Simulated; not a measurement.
**Al3Ru2: vacancies and the chemical potential**

These are results of DFT PBE, scalar-relativistic, plane waves, PAW, not measurements.

Cutoff 420 eV; k points 6×6×5 on the computed 19-atom cell (Γ-centred); Gaussian smearing, width 0.10 eV; no spin polarisation.

The ordered crystal (I4/mmm, 13.81 Å³/atom, no gap on the mesh), relaxed at this level:

```cif
data_structure
_symmetry_space_group_name_H-M 'I4/mmm'
_symmetry_Int_Tables_number 139
_cell_length_a 3.1016
_cell_length_b 3.1016
_cell_length_c 14.3596
_cell_angle_alpha 90.000
_cell_angle_beta 90.000
_cell_angle_gamma 90.000
_cell_volume 138.13
loop_
_atom_site_label
_atom_site_type_symbol
_atom_site_symmetry_multiplicity
_atom_site_Wyckoff_symbol
_atom_site_fract_x
_atom_site_fract_y
_atom_site_fract_z
_atom_site_occupancy
Al1 Al 2 a 0.00000 0.00000 0.00000 1
Al2 Al 4 e 0.50000 0.50000 0.30611 1
Ru1 Ru 4 e 0.50000 0.50000 0.10599 1
```

The crystal stands on its own mesh of 16×16×16. The changed cells were relaxed on coarser meshes and computed once more on meshes like the one named, which can leave forces up to 0.25 eV/Å.

The crystal forms from the elements' standard states with -0.678 eV/atom, or -1.70 eV per Ru. From a supercell of 20 atoms neutral Ru atoms were removed at random and the cells relaxed:

| Ru removed | energy a vacancy, Ru-rich (eV) | volume / perfect | gap on mesh (eV) |
| --- | --- | --- | --- |
| 1 | 2.08 | 0.993 | 0.00 |
| 2 | 2.06 | 0.977 | 0.00 |

Task: Over what range can the formation energy of the neutral Ru vacancy move?

Result: With k vacancies in the cell, E_v = [E(defect cell) − E(perfect cell)]/k + μ(Ru). With μ counted from the standard state, the compound is stable against the two elements for -1.70 eV ≤ Δμ ≤ 0, so for the most dilute cell E_v runs from 2.08 eV (Ru-rich) to 2.08 − 1.70 = 0.38 eV (Al-rich). At 1000 K the site fraction 1/[1 + exp(E_v/k_BT)] spans 3e-11 to 1e-2. Other phases of the two elements can narrow the range. Vacancies of Al, antisites and interstitials weren't computed and can be far cheaper. Even the most dilute cell lacks 12.5 % of its Ru, far from an isolated defect.


Cost: 5 runs of about 5.4 core-minutes in all (earlier runs that led there not counted), on AMD EPYC 9R45 (Zen 5) (shared hosts).